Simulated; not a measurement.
**BSiNH (quartet): PBE, BLYP, r2SCAN, B97M-V, PBE0, B3LYP over vertical spin and charge gaps, def2-QZVPP**

How well do these functionals follow the top wave-function level for BSiNH (quartet) over vertical spin and charge gaps?

Program: an electronic-structure code, Gaussian basis. Level of theory: def2-QZVPP, all electrons in the functionals. These are calculated values, not measurements.

The runs, in order: PBE, BLYP, r2SCAN, B97M-V, PBE0, B3LYP, at charge 0, quartet; charge 0, doublet; charge 0, sextet; charge 1, triplet; charge 1, quintet.

3 further runs of the same task are left out: 1 that didn't finish, 2 set aside as unsound or not needed.

## Step 1: What is computed

The geometry is a PBE0/def2-TZVP stationary point (not a proven minimum).

4 atoms, charge 0, spin multiplicity 4.

Atoms are counted from 1 here; the program's logs count them from 0.

Bond lengths: N1–B2 1.336 Å, N1–Si3 1.777 Å, B2–Si3 2.063 Å, B2–H4 1.181 Å. Angles: B2–N1–Si3 81.7°, N1–B2–Si3 58.5°, N1–B2–H4 153.5°, Si3–B2–H4 148.1°, N1–Si3–B2 39.9°.

No dispersion term is added; B97M-V holds VV10 nonlocal correlation. B3LYP takes the VWN-RPA correlation.

The geometry shown and the zero of energy belong to the point charge 0, quartet. The yardstick, UCCSD(T), and other wave-function levels (R restricted, U unrestricted, valence and pair active spaces) come from earlier runs.

## Step 2: PBE, charge 0, quartet

Input file in.yaml:

```yaml
crystal:
  periodic: [false, false, false]
  atoms:
    - {symbol: N, position_ang: [0.000000, -0.759800, 0.665432]}
    - {symbol: B, position_ang: [0.000000, 0.473968, 1.177819]}
    - {symbol: Si, position_ang: [0.000000, 0.151704, -0.859531]}
    - {symbol: H, position_ang: [0.000000, 1.247631, 2.069996]}
basis:
  gaussian: {orbitals: "def2-QZVPP.json"}
magnetization: {spin_polarized: true, initial_magnetization: 3}
hamiltonian: {xc: {name: PBE}}
output: {orbitals: {seedname: orbitals}}
```

Started as:

```
$ dft run in.yaml --threads 1 --pin off --events-out ev --progress --plain --max-ram 2393MiB
```

Output, shortened:

```text
Functional definition: PBE
  name "PBE"
  cite "Perdew, Burke & Ernzerhof, Phys. Rev. Lett. 77, 3865 (1996) doi:10.1103/PhysRevLett.77.3865"
  parent pbe
[...]
783 factors; their error is unknown
[...]
mean field -10050.18924479 eV, -369.3376424831 hartree, gradient 4.1e-5 eV, S^2 3.754815; 3 other end points of the search recorded, 0 dependent functions left out
reference -10050.18928907 eV, -369.3376441102 hartree; 15, 12 occupied and 199, 202 virtual orbitals, 783 factors
Total energy: -10050.18928907 eV, -369.3376441102 hartree
```

It took 10 s on 1 thread of Intel Xeon Platinum 8488C, shared host; peak memory 0.41 GiB.

From the report: ⟨S²⟩ of the determinant 3.755 (pure quartet: 3.75).

## Step 3: PBE, charge 0, doublet

Changes to in.yaml since step 2:

```diff
@@ -9,3 +9,3 @@
   gaussian: {orbitals: "def2-QZVPP.json"}
-magnetization: {spin_polarized: true, initial_magnetization: 3}
+magnetization: {spin_polarized: true, initial_magnetization: 1}
 hamiltonian: {xc: {name: PBE}}
```

The command is unchanged.

Output, shortened:

```text
Functional definition: PBE
  name "PBE"
  cite "Perdew, Burke & Ernzerhof, Phys. Rev. Lett. 77, 3865 (1996) doi:10.1103/PhysRevLett.77.3865"
  parent pbe
[...]
783 factors; their error is unknown
[...]
mean field -10053.20241585 eV, -369.4483744773 hartree, gradient 5.4e-5 eV, S^2 0.753955; 3 other end points of the search recorded, 0 dependent functions left out
reference -10053.20245739 eV, -369.4483760037 hartree; 14, 13 occupied and 200, 201 virtual orbitals, 783 factors
Total energy: -10053.20245739 eV, -369.4483760037 hartree
```

Run time: 8.5 s. Hardware: 1 thread of Intel Xeon Platinum 8488C, shared host; peak memory 0.42 GiB.

From the report: ⟨S²⟩ of the determinant 0.754 (pure doublet: 0.75).

From charge 0, quartet: -69.5 kcal/mol.

## Step 4: PBE, charge 0, sextet

Changes to in.yaml since step 3:

```diff
@@ -9,3 +9,3 @@
   gaussian: {orbitals: "def2-QZVPP.json"}
-magnetization: {spin_polarized: true, initial_magnetization: 1}
+magnetization: {spin_polarized: true, initial_magnetization: 5}
 hamiltonian: {xc: {name: PBE}}
```

The command is unchanged.

Output, shortened:

```text
Functional definition: PBE
  name "PBE"
  cite "Perdew, Burke & Ernzerhof, Phys. Rev. Lett. 77, 3865 (1996) doi:10.1103/PhysRevLett.77.3865"
  parent pbe
[...]
783 factors; their error is unknown
[...]
mean field -10044.31163757 eV, -369.1216444018 hartree, gradient 7.2e-6 eV, S^2 8.757671; 11 other end points of the search recorded, 0 dependent functions left out
reference -10044.31168402 eV, -369.1216461089 hartree; 16, 11 occupied and 198, 203 virtual orbitals, 783 factors
Total energy: -10044.31168402 eV, -369.1216461089 hartree
```

Run time: 27 s. Hardware: 1 thread of Intel Xeon Platinum 8488C, shared host; peak memory 0.5 GiB.

From the report: ⟨S²⟩ of the determinant 8.758 (pure sextet: 8.75).

From charge 0, quartet: +135.5 kcal/mol.

## Step 5: PBE, charge 1, triplet

Changes to in.yaml since step 4:

```diff
@@ -9,3 +9,4 @@
   gaussian: {orbitals: "def2-QZVPP.json"}
-magnetization: {spin_polarized: true, initial_magnetization: 5}
+total_charge: 1
+magnetization: {spin_polarized: true, initial_magnetization: 2}
 hamiltonian: {xc: {name: PBE}}
```

Launched as before.

Output, shortened:

```text
Functional definition: PBE
  name "PBE"
  cite "Perdew, Burke & Ernzerhof, Phys. Rev. Lett. 77, 3865 (1996) doi:10.1103/PhysRevLett.77.3865"
  parent pbe
[...]
783 factors; their error is unknown
[...]
mean field -10042.95969528 eV, -369.0719614389 hartree, gradient 8.1e-5 eV, S^2 2.005485; 6 other end points of the search recorded, 0 dependent functions left out
reference -10042.95973710 eV, -369.0719629759 hartree; 14, 12 occupied and 200, 202 virtual orbitals, 783 factors
Total energy: -10042.95973710 eV, -369.0719629759 hartree
```

Run time: 11 s. Hardware: 1 thread of Intel Xeon Platinum 8488C, shared host; peak memory 0.43 GiB.

From the report: ⟨S²⟩ of the determinant 2.005 (pure triplet: 2.00).

From charge 0, quartet: +166.7 kcal/mol.

## Step 6: PBE, charge 1, quintet

Changes to in.yaml since step 5:

```diff
@@ -10,3 +10,3 @@
 total_charge: 1
-magnetization: {spin_polarized: true, initial_magnetization: 2}
+magnetization: {spin_polarized: true, initial_magnetization: 4}
 hamiltonian: {xc: {name: PBE}}
```

The command is unchanged.

Output, shortened:

```text
Functional definition: PBE
  name "PBE"
  cite "Perdew, Burke & Ernzerhof, Phys. Rev. Lett. 77, 3865 (1996) doi:10.1103/PhysRevLett.77.3865"
  parent pbe
[...]
783 factors; their error is unknown
[...]
mean field -10038.60310879 eV, -368.9118598385 hartree, gradient 1.1e-5 eV, S^2 6.003897; 5 other end points of the search recorded, 0 dependent functions left out
reference -10038.60315288 eV, -368.9118614588 hartree; 15, 11 occupied and 199, 203 virtual orbitals, 783 factors
Total energy: -10038.60315288 eV, -368.9118614588 hartree
```

Run time: 12 s. Hardware: 1 thread of Intel Xeon Platinum 8488C, shared host; peak memory 0.43 GiB.

From the report: ⟨S²⟩ of the determinant 6.004 (pure quintet: 6.00).

From charge 0, quartet: +267.2 kcal/mol.

## Step 7: BLYP, charge 0, quartet

Changes to in.yaml since step 6:

```diff
@@ -9,5 +9,3 @@
   gaussian: {orbitals: "def2-QZVPP.json"}
-total_charge: 1
-magnetization: {spin_polarized: true, initial_magnetization: 4}
-hamiltonian: {xc: {name: PBE}}
-output: {orbitals: {seedname: orbitals}}
+magnetization: {spin_polarized: true, initial_magnetization: 3}
+hamiltonian: {xc: {name: BLYP}}
```

Same command.

Output, shortened:

```text
Functional definition: BLYP
  name "BLYP"
  cite "Becke, Phys. Rev. A 38, 3098 (1988) doi:10.1103/PhysRevA.38.3098"
  cite "Lee, Yang & Parr, Phys. Rev. B 37, 785 (1988) doi:10.1103/PhysRevB.37.785"
[...]
783 factors; their error is unknown
[...]
mean field -10056.41524549 eV, -369.5664437885 hartree, gradient 3.2e-5 eV, S^2 3.754810; 3 other end points of the search recorded, 0 dependent functions left out
reference -10056.41554153 eV, -369.5664546679 hartree; 15, 12 occupied and 199, 202 virtual orbitals, 783 factors
Total energy: -10056.41554153 eV, -369.5664546679 hartree
```

Wall time 13 s (1 thread of Intel Xeon Platinum 8488C, shared host); peak memory 0.42 GiB.

From the report: ⟨S²⟩ of the determinant 3.755 (pure quartet: 3.75).

## Step 8: BLYP, charge 0, doublet

Changes to in.yaml since step 7:

```diff
@@ -9,3 +9,3 @@
   gaussian: {orbitals: "def2-QZVPP.json"}
-magnetization: {spin_polarized: true, initial_magnetization: 3}
+magnetization: {spin_polarized: true, initial_magnetization: 1}
 hamiltonian: {xc: {name: BLYP}}
```

Launched as before.

Output, shortened:

```text
Functional definition: BLYP
  name "BLYP"
  cite "Becke, Phys. Rev. A 38, 3098 (1988) doi:10.1103/PhysRevA.38.3098"
  cite "Lee, Yang & Parr, Phys. Rev. B 37, 785 (1988) doi:10.1103/PhysRevB.37.785"
[...]
783 factors; their error is unknown
[...]
mean field -10059.63797551 eV, -369.6848769326 hartree, gradient 3.4e-5 eV, S^2 0.753151; 3 other end points of the search recorded, 0 dependent functions left out
reference -10059.63826552 eV, -369.6848875900 hartree; 14, 13 occupied and 200, 201 virtual orbitals, 783 factors
Total energy: -10059.63826552 eV, -369.6848875900 hartree
```

Wall time 9 s (1 thread of Intel Xeon Platinum 8488C, shared host); peak memory 0.42 GiB.

From the report: ⟨S²⟩ of the determinant 0.753 (pure doublet: 0.75).

From charge 0, quartet: -74.3 kcal/mol.

## Step 9: BLYP, charge 0, sextet

Changes to in.yaml since step 8:

```diff
@@ -9,3 +9,3 @@
   gaussian: {orbitals: "def2-QZVPP.json"}
-magnetization: {spin_polarized: true, initial_magnetization: 1}
+magnetization: {spin_polarized: true, initial_magnetization: 5}
 hamiltonian: {xc: {name: BLYP}}
```

Same command.

Output, shortened:

```text
Functional definition: BLYP
  name "BLYP"
  cite "Becke, Phys. Rev. A 38, 3098 (1988) doi:10.1103/PhysRevA.38.3098"
  cite "Lee, Yang & Parr, Phys. Rev. B 37, 785 (1988) doi:10.1103/PhysRevB.37.785"
[...]
783 factors; their error is unknown
[...]
mean field -10050.40249288 eV, -369.3454792057 hartree, gradient 1.0e-5 eV, S^2 8.756634; 12 other end points of the search recorded, 0 dependent functions left out
reference -10050.40278519 eV, -369.3454899481 hartree; 16, 11 occupied and 198, 203 virtual orbitals, 783 factors
Total energy: -10050.40278519 eV, -369.3454899481 hartree
```

Run time: 29 s. Hardware: 1 thread of Intel Xeon Platinum 8488C, shared host; peak memory 0.5 GiB.

From the report: ⟨S²⟩ of the determinant 8.757 (pure sextet: 8.75).

From charge 0, quartet: +138.7 kcal/mol.

## Step 10: BLYP, charge 1, triplet

Changes to in.yaml since step 9:

```diff
@@ -9,3 +9,4 @@
   gaussian: {orbitals: "def2-QZVPP.json"}
-magnetization: {spin_polarized: true, initial_magnetization: 5}
+total_charge: 1
+magnetization: {spin_polarized: true, initial_magnetization: 2}
 hamiltonian: {xc: {name: BLYP}}
```

The command is unchanged.

Output, shortened:

```text
Functional definition: BLYP
  name "BLYP"
  cite "Becke, Phys. Rev. A 38, 3098 (1988) doi:10.1103/PhysRevA.38.3098"
  cite "Lee, Yang & Parr, Phys. Rev. B 37, 785 (1988) doi:10.1103/PhysRevB.37.785"
[...]
783 factors; their error is unknown
[...]
mean field -10049.48158108 eV, -369.3116363214 hartree, gradient 1.5e-5 eV, S^2 2.004336; 11 other end points of the search recorded, 0 dependent functions left out
reference -10049.48187024 eV, -369.3116469479 hartree; 14, 12 occupied and 200, 202 virtual orbitals, 783 factors
Total energy: -10049.48187024 eV, -369.3116469479 hartree
```

Run time: 22 s. Hardware: 1 thread of Intel Xeon Platinum 8488C, shared host; peak memory 0.5 GiB.

From the report: ⟨S²⟩ of the determinant 2.004 (pure triplet: 2.00).

From charge 0, quartet: +159.9 kcal/mol.

## Step 11: BLYP, charge 1, quintet

Changes to in.yaml since step 10:

```diff
@@ -10,3 +10,3 @@
 total_charge: 1
-magnetization: {spin_polarized: true, initial_magnetization: 2}
+magnetization: {spin_polarized: true, initial_magnetization: 4}
 hamiltonian: {xc: {name: BLYP}}
```

Same command.

Output, shortened:

```text
Functional definition: BLYP
  name "BLYP"
  cite "Becke, Phys. Rev. A 38, 3098 (1988) doi:10.1103/PhysRevA.38.3098"
  cite "Lee, Yang & Parr, Phys. Rev. B 37, 785 (1988) doi:10.1103/PhysRevB.37.785"
[...]
783 factors; their error is unknown
[...]
mean field -10044.96680652 eV, -369.1457214167 hartree, gradient 9.6e-6 eV, S^2 6.003630; 5 other end points of the search recorded, 0 dependent functions left out
reference -10044.96709080 eV, -369.1457318636 hartree; 15, 11 occupied and 199, 203 virtual orbitals, 783 factors
Total energy: -10044.96709080 eV, -369.1457318636 hartree
```

It took 14 s on 1 thread of Intel Xeon Platinum 8488C, shared host; peak memory 0.42 GiB.

From the report: ⟨S²⟩ of the determinant 6.004 (pure quintet: 6.00).

From charge 0, quartet: +264.0 kcal/mol.

## Step 12: r2SCAN, charge 0, quartet

Changes to in.yaml since step 11:

```diff
@@ -9,4 +9,3 @@
   gaussian: {orbitals: "def2-QZVPP.json"}
-total_charge: 1
-magnetization: {spin_polarized: true, initial_magnetization: 4}
-hamiltonian: {xc: {name: BLYP}}
+magnetization: {spin_polarized: true, initial_magnetization: 3}
+hamiltonian: {xc: {name: r2SCAN}}
```

The command is unchanged.

Output, shortened:

```text
Functional definition: r2SCAN
  name "r2SCAN"
  cite "Furness, Kaplan, Ning, Perdew & Sun, J. Phys. Chem. Lett. 11, 8208 (2020) doi:10.1021/acs.jpclett.0c02405"
  cite "Furness, Kaplan, Ning, Perdew & Sun, J. Phys. Chem. Lett. 11, 9248 (2020) doi:10.1021/acs.jpclett.0c03077"
  parent r2scan
[...]
783 factors; their error is unknown
[...]
mean field -10055.09453112 eV, -369.5179084308 hartree, gradient 8.8e-5 eV, S^2 3.763061; 0 other end points of the search recorded, 0 dependent functions left out
reference -10055.09454890 eV, -369.5179090840 hartree; 15, 12 occupied and 199, 202 virtual orbitals, 783 factors
Total energy: -10055.09454890 eV, -369.5179090840 hartree
```

Run time: 7.5 s. Hardware: 1 thread of Intel Xeon Platinum 8488C, shared host; peak memory 0.3 GiB.

From the report: ⟨S²⟩ of the determinant 3.763 (pure quartet: 3.75).

## Step 13: r2SCAN, charge 0, doublet

Changes to in.yaml since step 12:

```diff
@@ -9,3 +9,3 @@
   gaussian: {orbitals: "def2-QZVPP.json"}
-magnetization: {spin_polarized: true, initial_magnetization: 3}
+magnetization: {spin_polarized: true, initial_magnetization: 1}
 hamiltonian: {xc: {name: r2SCAN}}
```

Same command.

Output, shortened:

```text
Functional definition: r2SCAN
  name "r2SCAN"
  cite "Furness, Kaplan, Ning, Perdew & Sun, J. Phys. Chem. Lett. 11, 8208 (2020) doi:10.1021/acs.jpclett.0c02405"
  cite "Furness, Kaplan, Ning, Perdew & Sun, J. Phys. Chem. Lett. 11, 9248 (2020) doi:10.1021/acs.jpclett.0c03077"
  parent r2scan
[...]
783 factors; their error is unknown
[...]
mean field -10057.89634401 eV, -369.6208731554 hartree, gradient 6.1e-5 eV, S^2 0.759606; 0 other end points of the search recorded, 0 dependent functions left out
reference -10057.89636124 eV, -369.6208737886 hartree; 14, 13 occupied and 200, 201 virtual orbitals, 783 factors
Total energy: -10057.89636124 eV, -369.6208737886 hartree
```

It took 7.5 s on 1 thread of Intel Xeon Platinum 8488C, shared host; peak memory 0.3 GiB.

From the report: ⟨S²⟩ of the determinant 0.760 (pure doublet: 0.75).

From charge 0, quartet: -64.6 kcal/mol.

## Step 14: r2SCAN, charge 0, sextet

Changes to in.yaml since step 13:

```diff
@@ -9,3 +9,3 @@
   gaussian: {orbitals: "def2-QZVPP.json"}
-magnetization: {spin_polarized: true, initial_magnetization: 1}
+magnetization: {spin_polarized: true, initial_magnetization: 5}
 hamiltonian: {xc: {name: r2SCAN}}
```

Same command.

Output, shortened:

```text
Functional definition: r2SCAN
  name "r2SCAN"
  cite "Furness, Kaplan, Ning, Perdew & Sun, J. Phys. Chem. Lett. 11, 8208 (2020) doi:10.1021/acs.jpclett.0c02405"
  cite "Furness, Kaplan, Ning, Perdew & Sun, J. Phys. Chem. Lett. 11, 9248 (2020) doi:10.1021/acs.jpclett.0c03077"
  parent r2scan
[...]
783 factors; their error is unknown
[...]
mean field -10049.42117878 eV, -369.3094165780 hartree, gradient 1.6e-5 eV, S^2 8.765841; 4 other end points of the search recorded, 0 dependent functions left out
reference -10049.42119839 eV, -369.3094172986 hartree; 16, 11 occupied and 198, 203 virtual orbitals, 783 factors
Total energy: -10049.42119839 eV, -369.3094172986 hartree
```

It took 19 s on 1 thread of Intel Xeon Platinum 8488C, shared host; peak memory 0.48 GiB.

From the report: ⟨S²⟩ of the determinant 8.766 (pure sextet: 8.75).

From charge 0, quartet: +130.8 kcal/mol.

## Step 15: r2SCAN, charge 1, triplet

Changes to in.yaml since step 14:

```diff
@@ -9,3 +9,4 @@
   gaussian: {orbitals: "def2-QZVPP.json"}
-magnetization: {spin_polarized: true, initial_magnetization: 5}
+total_charge: 1
+magnetization: {spin_polarized: true, initial_magnetization: 2}
 hamiltonian: {xc: {name: r2SCAN}}
```

Launched as before.

Output, shortened:

```text
Functional definition: r2SCAN
  name "r2SCAN"
  cite "Furness, Kaplan, Ning, Perdew & Sun, J. Phys. Chem. Lett. 11, 8208 (2020) doi:10.1021/acs.jpclett.0c02405"
  cite "Furness, Kaplan, Ning, Perdew & Sun, J. Phys. Chem. Lett. 11, 9248 (2020) doi:10.1021/acs.jpclett.0c03077"
  parent r2scan
[...]
783 factors; their error is unknown
[...]
mean field -10047.71365809 eV, -369.2466663499 hartree, gradient 4.8e-5 eV, S^2 2.011728; 3 other end points of the search recorded, 0 dependent functions left out
reference -10047.71367342 eV, -369.2466669132 hartree; 14, 12 occupied and 200, 202 virtual orbitals, 783 factors
Total energy: -10047.71367342 eV, -369.2466669132 hartree
```

It took 14 s on 1 thread of Intel Xeon Platinum 8488C, shared host; peak memory 0.47 GiB.

From the report: ⟨S²⟩ of the determinant 2.012 (pure triplet: 2.00).

From charge 0, quartet: +170.2 kcal/mol.

## Step 16: r2SCAN, charge 1, quintet

Changes to in.yaml since step 15:

```diff
@@ -10,3 +10,3 @@
 total_charge: 1
-magnetization: {spin_polarized: true, initial_magnetization: 2}
+magnetization: {spin_polarized: true, initial_magnetization: 4}
 hamiltonian: {xc: {name: r2SCAN}}
```

Launched as before.

Output, shortened:

```text
Functional definition: r2SCAN
  name "r2SCAN"
  cite "Furness, Kaplan, Ning, Perdew & Sun, J. Phys. Chem. Lett. 11, 8208 (2020) doi:10.1021/acs.jpclett.0c02405"
  cite "Furness, Kaplan, Ning, Perdew & Sun, J. Phys. Chem. Lett. 11, 9248 (2020) doi:10.1021/acs.jpclett.0c03077"
  parent r2scan
[...]
783 factors; their error is unknown
[...]
mean field -10043.70149169 eV, -369.0992219543 hartree, gradient 4.2e-5 eV, S^2 6.007967; 3 other end points of the search recorded, 0 dependent functions left out
reference -10043.70150846 eV, -369.0992225706 hartree; 15, 11 occupied and 199, 203 virtual orbitals, 783 factors
Total energy: -10043.70150846 eV, -369.0992225706 hartree
```

Wall time 17 s (1 thread of Intel Xeon Platinum 8488C, shared host); peak memory 0.47 GiB.

From the report: ⟨S²⟩ of the determinant 6.008 (pure quintet: 6.00).

From charge 0, quartet: +262.7 kcal/mol.

## Step 17: B97M-V, charge 0, quartet

Changes to in.yaml since step 16:

```diff
@@ -9,4 +9,3 @@
   gaussian: {orbitals: "def2-QZVPP.json"}
-total_charge: 1
-magnetization: {spin_polarized: true, initial_magnetization: 4}
-hamiltonian: {xc: {name: r2SCAN}}
+magnetization: {spin_polarized: true, initial_magnetization: 3}
+hamiltonian: {xc: {name: B97M-V}}
```

The command is unchanged.

Output, shortened:

```text
Functional definition: B97M-V
  name "B97M-V"
  cite "Mardirossian & Head-Gordon, J. Chem. Phys. 142, 074111 (2015) doi:10.1063/1.4907719"
  cite "Becke, J. Chem. Phys. 107, 8554 (1997) doi:10.1063/1.475007"
  cite "Vydrov & Van Voorhis, J. Chem. Phys. 133, 244103 (2010) doi:10.1063/1.3521275"
  # Of w^i u^j: cxij and so on, Table III.
[...]
  gx(w, u) = cx00 + cx01*u + cx02*u^2 + (cx10 + cx11*u)*w
[...]
  gos(w, u) = cos00 + cos01*u + cos03*u^3 + cos10*w + cos32*w^3*u^2
[...]
      + integral(e_c_pw_mod_opposite_spin*gos(b97_w_opposite, b97_u_opposite)) + vv10(b, c)
783 factors; their error is unknown
[...]
mean field -10054.81555388 eV, -369.5076562063 hartree, gradient 3.3e-5 eV, S^2 3.759147; 0 other end points of the search recorded, 0 dependent functions left out
reference -10054.81561484 eV, -369.5076584467 hartree; 15, 12 occupied and 199, 202 virtual orbitals, 783 factors
Total energy: -10054.81561484 eV, -369.5076584467 hartree
```

It took 12 s on 1 thread of Intel Xeon Platinum 8488C, shared host; peak memory 0.36 GiB.

From the report: ⟨S²⟩ of the determinant 3.759 (pure quartet: 3.75).

## Step 18: B97M-V, charge 0, doublet

Changes to in.yaml since step 17:

```diff
@@ -9,3 +9,3 @@
   gaussian: {orbitals: "def2-QZVPP.json"}
-magnetization: {spin_polarized: true, initial_magnetization: 3}
+magnetization: {spin_polarized: true, initial_magnetization: 1}
 hamiltonian: {xc: {name: B97M-V}}
```

The command is unchanged.

Output, shortened:

```text
Functional definition: B97M-V
  name "B97M-V"
  cite "Mardirossian & Head-Gordon, J. Chem. Phys. 142, 074111 (2015) doi:10.1063/1.4907719"
  cite "Becke, J. Chem. Phys. 107, 8554 (1997) doi:10.1063/1.475007"
  cite "Vydrov & Van Voorhis, J. Chem. Phys. 133, 244103 (2010) doi:10.1063/1.3521275"
  # Of w^i u^j: cxij and so on, Table III.
[...]
  gx(w, u) = cx00 + cx01*u + cx02*u^2 + (cx10 + cx11*u)*w
[...]
  gos(w, u) = cos00 + cos01*u + cos03*u^3 + cos10*w + cos32*w^3*u^2
[...]
      + integral(e_c_pw_mod_opposite_spin*gos(b97_w_opposite, b97_u_opposite)) + vv10(b, c)
783 factors; their error is unknown
[...]
mean field -10057.91547488 eV, -369.6215762019 hartree, gradient 4.9e-5 eV, S^2 0.755380; 0 other end points of the search recorded, 0 dependent functions left out
reference -10057.91553534 eV, -369.6215784236 hartree; 14, 13 occupied and 200, 201 virtual orbitals, 783 factors
Total energy: -10057.91553534 eV, -369.6215784236 hartree
```

Run time: 14 s. Hardware: 1 thread of Intel Xeon Platinum 8488C, shared host; peak memory 0.36 GiB.

From the report: ⟨S²⟩ of the determinant 0.755 (pure doublet: 0.75).

From charge 0, quartet: -71.5 kcal/mol.

(Continued in part 2 of 2.)
